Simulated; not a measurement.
MgSe (rock salt): measured values beside static-lattice DFT from the program (plane waves, PAW), each functional on its own relaxed cell.

Basis and source of the measured values:
- a, V: room temperature; as given in M J Lucero, T M Henderson, G E Scuseria, Journal of Physics Condensed Matter (2012), arXiv:1111.4515
- ΔH_f: room temperature; 298 K; as given in Yubo Zhang, Daniil A. Kitchaev, Julia Yang et al., npj Computational Materials (2018), doi:10.1038/s41524-018-0065-z

| quantity | measured | HSE06 | PBE | PBEsol | r²SCAN |
|---|---|---|---|---|---|
| a (Å) | 5.460 | 5.465 | 5.508 | 5.449 | 5.472 |
| V (Å³/atom) | 20.35 | 20.41 | 20.89 | 20.23 | 20.48 |
| ΔH_f (eV/atom) | -1.52 | – | -1.24 | -1.26 | -1.46 |

Where the basis is not the static lattice, differences also hold thermal and zero-point effects, which the calculations leave out.

All cells were relaxed under the symmetry of their starts (and spin orders); stability against distortions was not tested throughout. Spin–orbit coupling is left out wherever it is not named.

Potentials: the later of the program's two PAW sets.

The program is a plane-wave DFT code.

Formation energies count from the lowest solids of the elements computed at the same level, not from gases.
